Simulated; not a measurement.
# BH₄ (doublet): one geometry, many settings at distance H1–H2 along a hydrogen transfer = 0.949 Å

What do other methods and options give for BH₄ (doublet) at this geometry, and how long do they take?

Computed with an electronic-structure code, Gaussian basis. Level: the settings change from run to run.

7 further runs of the same task are left out: 3 that didn't finish, 4 set aside as unsound or not needed.

## 1. The geometry

The geometry derives from fragments relaxed apart (PBE0/def2-TZVP) and kept rigid, so it is no stationary point. A hydrogen atom is moved between rigid fragments.

5 atoms, charge 0, spin multiplicity 2.

Atoms are counted from 1 here; the program's logs count them from 0.

Bond lengths: H2–B3 1.204 Å, B3–H4 1.191 Å, B3–H5 1.191 Å. Angles: H2–B3–H4 115.3°, H2–B3–H5 115.3°, H4–B3–H5 129.4°.

## 2. CASSCF(5,5)/6-31G

The input, in.yaml:

```yaml
crystal:
  periodic: [false, false, false]
  atoms:
    - {symbol: H, position_ang: [-1.994173, 0.000000, 0.000000]}
    - {symbol: H, position_ang: [-1.045173, 0.000000, 0.000000]}
    - {symbol: B, position_ang: [0.158827, 0.000000, 0.000000]}
    - {symbol: H, position_ang: [0.667900, 0.000000, 1.077008]}
    - {symbol: H, position_ang: [0.667900, 0.000000, -1.077008]}
basis:
  gaussian: {orbitals: 6-31G}
magnetization: {spin_polarized: false, initial_magnetization: 1}
hamiltonian: {pseudopotentials: {relativity: none}}
correlation: {active_space: {window: {electrons: 5, orbitals: 5}, states: [{multiplicity: 2, weights: [1, 0.5, 1, 0.5]}]}}
output: {forces: true}
```

On the command line:

```
$ dft run in.yaml --threads 1 --pin off --events-out ev --progress --plain --max-ram 2393MiB
```

Standard output:

```text
Functional definition: HF
  name "HF"
  cite "Fock, Z. Phys. 61, 126 (1930) doi:10.1007/BF01340294"
  parent pbe
  exchange = exact_x
  correlation = 0
382 factors; integrals over basis functions are off by at most 2.0e-7 eV
mean field evaluation 1: about -729.2088 eV, gradient 9.5e0 eV
mean field evaluation 2: about -729.2044 eV, gradient 9.5e0 eV
mean field evaluation 4: about -729.9441 eV, gradient 9.8e-1 eV
mean field evaluation 8: about -729.9673 eV, gradient 1.1e-2 eV
mean field evaluation 16: about -728.4207 eV, gradient 1.8e-4 eV
mean field evaluation 32: about -728.4186 eV, gradient 5.4e-5 eV
mean field -729.96729188 eV, -26.8258031870 hartree, gradient 1.3e-6 eV, S^2 0.750000; 3 other end points of the search recorded, 0 dependent functions left out
reference -729.96729188 eV, -26.8258031870 hartree; 5, 4 occupied and 12, 13 virtual orbitals, 382 factors
state -730.22056365 eV, -26.8351107528 hartree
state -728.27001573 eV, -26.7634294390 hartree
state -724.05269883 eV, -26.6084459013 hartree
state -723.65701715 eV, -26.5939048681 hartree
the calculation of the forces begins
WARN: the results are in doubt because the forces break the atoms' symmetry
Total energy: -726.74559297 eV, -26.7074079359 hartree
Atom 0 at    -1.994173     0.000000     0.000000 Å, force    -1.733391     0.000000    -0.000387 eV/Å
Atom 1 at    -1.045173     0.000000     0.000000 Å, force    -0.214466    -0.000000    -0.025498 eV/Å
Atom 2 at     0.158827     0.000000     0.000000 Å, force    -0.283897     0.000000     0.449699 eV/Å
Atom 3 at     0.667900     0.000000     1.077008 Å, force     1.030352    -0.000000     0.492121 eV/Å
Atom 4 at     0.667900     0.000000    -1.077008 Å, force     1.201401    -0.000000    -0.915936 eV/Å
Dipole moment:     0.168838    -0.000000    -0.010122 e Å
In doubt: the forces break the atoms' symmetry
```

Run time: 2.1 s. Hardware: 1 thread of Arm Neoverse N1, shared host.

From the report: 100 determinants; active occupations (of the averaged states) 1.96, 1.49, 0.86, 0.67, 0.02. Mind the lines of doubt at the end of the log.

## 3. CASCI(5,3)/6-31G

Edit in.yaml of step 2 so:

```diff
@@ -11,4 +11,3 @@
 magnetization: {spin_polarized: false, initial_magnetization: 1}
-hamiltonian: {pseudopotentials: {relativity: none}}
-correlation: {active_space: {window: {electrons: 5, orbitals: 5}, states: [{multiplicity: 2, weights: [1, 0.5, 1, 0.5]}]}}
-output: {forces: true}
+correlation: {active_space: {window: {electrons: 5, orbitals: 3}, fixed_orbitals: true}}
+scf: {lower_state_search: full}
```

Same command.

Standard output:

```text
Functional definition: HF
  name "HF"
  cite "Fock, Z. Phys. 61, 126 (1930) doi:10.1007/BF01340294"
  parent pbe
  exchange = exact_x
  correlation = 0
254 factors; integrals over basis functions are off by at most 4.1e-4 eV
mean field evaluation 1: about -729.2088 eV, gradient 9.5e0 eV
mean field evaluation 2: about -729.2044 eV, gradient 9.5e0 eV
mean field evaluation 4: about -729.9441 eV, gradient 9.8e-1 eV
mean field evaluation 8: about -729.9673 eV, gradient 1.1e-2 eV
mean field evaluation 16: about -728.4207 eV, gradient 1.8e-4 eV
mean field evaluation 32: about -728.4186 eV, gradient 5.3e-5 eV
mean field evaluation 64: about -729.9740 eV, gradient 2.7e-2 eV
mean field -729.96727968 eV, -26.8258027387 hartree, gradient 1.3e-6 eV, S^2 0.750000; 6 other end points of the search recorded, 0 dependent functions left out
reference -729.96727968 eV, -26.8258027387 hartree; 5, 4 occupied and 12, 13 virtual orbitals, 254 factors
state -729.96727968 eV, -26.8258027387 hartree
Total energy: -729.96727968 eV, -26.8258027387 hartree
```

Wall time 0.18 s (1 thread of Arm Neoverse N1, shared host).

From the report: 2 determinants; active occupations 2.00, 2.00, 1.00. With so small a space the active step adds no correlation: the energy is the mean field's.

## 4. NEVPT2(7,6)/STO-3G

Edit in.yaml of step 3 so:

```diff
@@ -9,5 +9,5 @@
 basis:
-  gaussian: {orbitals: 6-31G}
+  gaussian: {orbitals: STO-3G}
 magnetization: {spin_polarized: false, initial_magnetization: 1}
-correlation: {active_space: {window: {electrons: 5, orbitals: 3}, fixed_orbitals: true}}
-scf: {lower_state_search: full}
+hamiltonian: {pseudopotentials: {relativity: none}}
+correlation: {method: sc_nevpt2, electrons: valence, active_space: {window: {electrons: 7, orbitals: 6}}}
```

Launched as before.

Standard output:

```text
Functional definition: HF
  name "HF"
  cite "Fock, Z. Phys. 61, 126 (1930) doi:10.1007/BF01340294"
  parent pbe
  exchange = exact_x
  correlation = 0
112 factors; integrals over basis functions are off by at most 2.7e-5 eV
mean field evaluation 1: about -719.3838 eV, gradient 1.1e1 eV
mean field evaluation 2: about -719.4121 eV, gradient 1.1e1 eV
mean field evaluation 4: about -720.5305 eV, gradient 1.2e0 eV
mean field evaluation 8: about -720.5573 eV, gradient 9.0e-5 eV
mean field evaluation 16: about -718.4353 eV, gradient 2.6e-2 eV
mean field evaluation 32: about -720.5573 eV, gradient 1.2e-6 eV
mean field -720.55727108 eV, -26.4799913010 hartree, gradient 1.2e-6 eV, S^2 0.750000; 3 other end points of the search recorded, 0 dependent functions left out
reference -720.55727108 eV, -26.4799913010 hartree; 5, 4 occupied and 4, 5 virtual orbitals, 112 factors
state -721.59942997 eV, -26.5182899337 hartree
state -721.59942997 eV, -26.5182899337 hartree; corrected -721.94336429 eV, -26.5309292869 hartree
Total energy: -721.94336429 eV, -26.5309292869 hartree
```

It took 0.88 s on 1 thread of Arm Neoverse N1, shared host.

From the report: 300 determinants; active occupations 2.00, 1.98, 1.98, 1.00, 0.02, 0.02.

## 5. MRCISD+Q(5,5)/def2-mTZVP

Edit in.yaml of step 4 so:

```diff
@@ -9,5 +9,4 @@
 basis:
-  gaussian: {orbitals: STO-3G}
+  gaussian: {orbitals: def2-mTZVP}
 magnetization: {spin_polarized: false, initial_magnetization: 1}
-hamiltonian: {pseudopotentials: {relativity: none}}
-correlation: {method: sc_nevpt2, electrons: valence, active_space: {window: {electrons: 7, orbitals: 6}}}
+correlation: {method: fic_mrcisd_q, electrons: all, active_space: {window: {electrons: 5, orbitals: 5}}}
```

The command is unchanged.

Standard output, shortened:

```text
Functional definition: HF
  name "HF"
  cite "Fock, Z. Phys. 61, 126 (1930) doi:10.1007/BF01340294"
  parent pbe
[...]
321 factors; integrals over basis functions are off by at most 1.0e-3 eV
[...]
mean field -730.51404795 eV, -26.8458961021 hartree, gradient 2.7e-6 eV, S^2 0.750000; 0 other end points of the search recorded, 0 dependent functions left out
reference -730.51404795 eV, -26.8458961021 hartree; 5, 4 occupied and 26, 27 virtual orbitals, 321 factors
state -731.39250406 eV, -26.8781787684 hartree
contracted CI cycle   1: correlation 0.00000000 eV, 0.0000000000 hartree, residual 2.30e1 eV
contracted CI cycle   2: correlation -2.30242080 eV, -0.0846124039 hartree, residual 3.02e0 eV
contracted CI cycle   3: correlation -2.39657790 eV, -0.0880726132 hartree, residual 8.83e-1 eV
contracted CI cycle   4: correlation -2.40306768 eV, -0.0883111086 hartree, residual 2.41e-1 eV
contracted CI cycle   5: correlation -2.40358809 eV, -0.0883302330 hartree, residual 7.64e-2 eV
contracted CI cycle   6: correlation -2.40365352 eV, -0.0883326378 hartree, residual 3.02e-2 eV
contracted CI cycle   7: correlation -2.40366441 eV, -0.0883330378 hartree, residual 1.14e-2 eV
contracted CI cycle   8: correlation -2.40366634 eV, -0.0883331089 hartree, residual 5.52e-3 eV
contracted CI cycle   9: correlation -2.40366666 eV, -0.0883331204 hartree, residual 1.72e-3 eV
contracted CI cycle  10: correlation -2.40366670 eV, -0.0883331219 hartree, residual 8.37e-4 eV
state -731.39250406 eV, -26.8781787684 hartree; corrected -733.88678794 eV, -26.9698420104 hartree
Total energy: -733.88678794 eV, -26.9698420104 hartree
```

Run time: 1.6 s. Hardware: 1 thread of Arm Neoverse N1, shared host.

From the report: 100 determinants; active occupations 1.98, 1.98, 1.00, 0.02, 0.02.

## 6. MP2 on ROHF/6-31G

Edit in.yaml of step 5 so:

```diff
@@ -9,4 +9,6 @@
 basis:
-  gaussian: {orbitals: def2-mTZVP}
+  gaussian: {orbitals: 6-31G}
 magnetization: {spin_polarized: false, initial_magnetization: 1}
-correlation: {method: fic_mrcisd_q, electrons: all, active_space: {window: {electrons: 5, orbitals: 5}}}
+hamiltonian: {pseudopotentials: {relativity: scalar}}
+correlation: {method: mp2, electrons: outside_noble_gas}
+output: {forces: true}
```

Launched as before.

Standard output, shortened:

```text
Functional definition: HF
  name "HF"
  cite "Fock, Z. Phys. 61, 126 (1930) doi:10.1007/BF01340294"
  parent pbe
[...]
254 factors; integrals over basis functions are off by at most 4.1e-4 eV
[...]
mean field -730.14346602 eV, -26.8322774672 hartree, gradient 1.3e-6 eV, S^2 0.750000; 3 other end points of the search recorded, 0 dependent functions left out
1 core orbitals not correlated: weight in the atoms' cores, before any rotation towards them, 1.000 or more for the frozen orbitals, at most 0.000 for the correlated occupied ones
reference -730.14346602 eV, -26.8322774672 hartree; 4, 3 occupied and 12, 13 virtual orbitals, 254 factors
second order -1.63899127 eV of doubles, -0.07208359 eV of singles
[...]
Total energy: -731.85454087 eV, -26.8951583083 hartree
Relativity: scalar
Atom 0 at    -1.994173     0.000000     0.000000 Å, force    -2.584436     0.000000     0.000000 eV/Å
Atom 1 at    -1.045173     0.000000     0.000000 Å, force     0.137627    -0.000000    -0.000000 eV/Å
Atom 2 at     0.158827     0.000000     0.000000 Å, force     1.687753    -0.000000     0.000000 eV/Å
Atom 3 at     0.667900     0.000000     1.077008 Å, force     0.379528     0.000000    -0.087237 eV/Å
Atom 4 at     0.667900     0.000000    -1.077008 Å, force     0.379528     0.000000     0.087237 eV/Å
Dipole moment:     0.187817     0.000000     0.000000 e Å
```

Wall time 0.27 s (1 thread of Arm Neoverse N1, shared host).

## 7. MP2 on ROHF/cc-pVDZ

Edit in.yaml of step 6 so:

```diff
@@ -9,6 +9,6 @@
 basis:
-  gaussian: {orbitals: 6-31G}
+  gaussian: {orbitals: cc-pVDZ}
 magnetization: {spin_polarized: false, initial_magnetization: 1}
-hamiltonian: {pseudopotentials: {relativity: scalar}}
-correlation: {method: mp2, electrons: outside_noble_gas}
+correlation: {method: mp2, electrons: all}
+scf: {lower_state_search: off}
 output: {forces: true}
```

The command is unchanged.

Standard output, shortened:

```text
Functional definition: HF
  name "HF"
  cite "Fock, Z. Phys. 61, 126 (1930) doi:10.1007/BF01340294"
  parent pbe
[...]
303 factors; integrals over basis functions are off by at most 1.2e-3 eV
[...]
mean field -730.37607409 eV, -26.8408256562 hartree, gradient 1.3e-6 eV, S^2 0.750000; 0 other end points of the search recorded, 0 dependent functions left out
reference -730.37607409 eV, -26.8408256562 hartree; 5, 4 occupied and 29, 30 virtual orbitals, 303 factors
second order -2.86017081 eV of doubles, -0.07573955 eV of singles
[...]
Total energy: -733.31198446 eV, -26.9487183722 hartree
Atom 0 at    -1.994173     0.000000     0.000000 Å, force    -2.436709    -0.000000     0.000000 eV/Å
Atom 1 at    -1.045173     0.000000     0.000000 Å, force    -0.179694     0.000000     0.000000 eV/Å
Atom 2 at     0.158827     0.000000     0.000000 Å, force     1.775545    -0.000000    -0.000000 eV/Å
Atom 3 at     0.667900     0.000000     1.077008 Å, force     0.420429    -0.000000     0.087763 eV/Å
Atom 4 at     0.667900     0.000000    -1.077008 Å, force     0.420429    -0.000000    -0.087763 eV/Å
Dipole moment:     0.209978     0.000000    -0.000000 e Å
Checks for a lower state left out: starts, cluster_reference, orbital_swaps, neighbouring_geometries, increment
```

It took 0.33 s on 1 thread of Arm Neoverse N1, shared host.

## 8. CASCI(5,5)/6-31G

Edit in.yaml of step 7 so:

```diff
@@ -9,6 +9,4 @@
 basis:
-  gaussian: {orbitals: cc-pVDZ}
+  gaussian: {orbitals: 6-31G}
 magnetization: {spin_polarized: false, initial_magnetization: 1}
-correlation: {method: mp2, electrons: all}
-scf: {lower_state_search: off}
-output: {forces: true}
+correlation: {active_space: {window: {electrons: 5, orbitals: 5}, fixed_orbitals: true, states: [{multiplicity: 2, weights: [1, 1, 0.5, 1]}]}}
```

Same command.

Standard output:

```text
Functional definition: HF
  name "HF"
  cite "Fock, Z. Phys. 61, 126 (1930) doi:10.1007/BF01340294"
  parent pbe
  exchange = exact_x
  correlation = 0
382 factors; integrals over basis functions are off by at most 2.0e-7 eV
mean field evaluation 1: about -729.2088 eV, gradient 9.5e0 eV
mean field evaluation 2: about -729.2044 eV, gradient 9.5e0 eV
mean field evaluation 4: about -729.9441 eV, gradient 9.8e-1 eV
mean field evaluation 8: about -729.9673 eV, gradient 1.1e-2 eV
mean field evaluation 16: about -728.4207 eV, gradient 1.8e-4 eV
mean field evaluation 32: about -728.4186 eV, gradient 5.4e-5 eV
mean field -729.96729188 eV, -26.8258031870 hartree, gradient 1.3e-6 eV, S^2 0.750000; 3 other end points of the search recorded, 0 dependent functions left out
reference -729.96729188 eV, -26.8258031870 hartree; 5, 4 occupied and 12, 13 virtual orbitals, 382 factors
state -730.05755061 eV, -26.8291201343 hartree
state -728.31156373 eV, -26.7649562997 hartree
state -723.24077623 eV, -26.5786082964 hartree
state -722.86483789 eV, -26.5647928172 hartree
Total energy: -726.52981153 eV, -26.6994781141 hartree
```

Wall time 0.24 s (1 thread of Arm Neoverse N1, shared host).


## 9. CISD/def2-TZVP

Edit in.yaml of step 8 so:

```diff
@@ -9,4 +9,4 @@
 basis:
-  gaussian: {orbitals: 6-31G}
+  gaussian: {orbitals: def2-TZVP}
 magnetization: {spin_polarized: false, initial_magnetization: 1}
-correlation: {active_space: {window: {electrons: 5, orbitals: 5}, fixed_orbitals: true, states: [{multiplicity: 2, weights: [1, 1, 0.5, 1]}]}}
+correlation: {active_space: {ras: {orbitals: [3, 1, 50], electrons: 7, max_holes: 2, max_particles: 2}, fixed_orbitals: true}}
```

Same command.

Standard output:

```text
Functional definition: HF
  name "HF"
  cite "Fock, Z. Phys. 61, 126 (1930) doi:10.1007/BF01340294"
  parent pbe
  exchange = exact_x
  correlation = 0
393 factors; integrals over basis functions are off by at most 1.2e-3 eV
mean field evaluation 1: about -729.8341 eV, gradient 1.0e1 eV
mean field evaluation 2: about -729.8344 eV, gradient 1.0e1 eV
mean field evaluation 4: about -730.6480 eV, gradient 8.6e-1 eV
mean field evaluation 8: about -730.6680 eV, gradient 8.2e-4 eV
mean field -730.66800850 eV, -26.8515540478 hartree, gradient 1.1e-6 eV, S^2 0.750000; 0 other end points of the search recorded, 0 dependent functions left out
reference -730.66800850 eV, -26.8515540478 hartree; 5, 4 occupied and 50, 51 virtual orbitals, 393 factors
state -734.49823186 eV, -26.9923121602 hartree
Total energy: -734.49823186 eV, -26.9923121602 hartree
```

It took 2.5 s on 1 thread of Arm Neoverse N1, shared host.

From the report: 18,166 determinants.

## 10. All runs side by side

Where basis and cores are those of an earlier FCI/6-31G run (-732.2389 eV), and the state is the same kind, the miss against it is given. † marks a result that the program doubts.

```
                                       level         correlated  functions  energy (eV)  from FCI (meV)    time
CASSCF(5,5)/6-31G (mean of several states) †                            17    -726.7456                   2.1 s
                            CASCI(5,3)/6-31G                            17    -729.9673          2271.6  0.18 s
                          NEVPT2(7,6)/STO-3G            valence          9    -721.9434                  0.88 s
                    MRCISD+Q(5,5)/def2-mTZVP                all         31    -733.8868                   1.6 s
          MP2 on ROHF/6-31G (relativity set)  outside noble gas         17    -731.8545                  0.27 s
                         MP2 on ROHF/cc-pVDZ                all         34    -733.3120                  0.33 s
   CASCI(5,5)/6-31G (mean of several states)                            17    -726.5298                  0.24 s
                              CISD/def2-TZVP            valence         55    -734.4982                   2.5 s
```

## 11. Outcome

| quantity | value |
| --- | --- |
| runs | 8 |
| quickest | CASCI(5,3)/6-31G, 0.18 s |
| slowest | CISD/def2-TZVP, 2.5 s |

What this shows: Total energies in different bases, with other cores or another treatment of relativity can't be set against each other. CISD/def2-TZVP took 14 times as long as CASCI(5,3)/6-31G; the jobs differ in more than the method. Hartree-Fock, CASSCF and CASCI lack dynamic correlation by design.
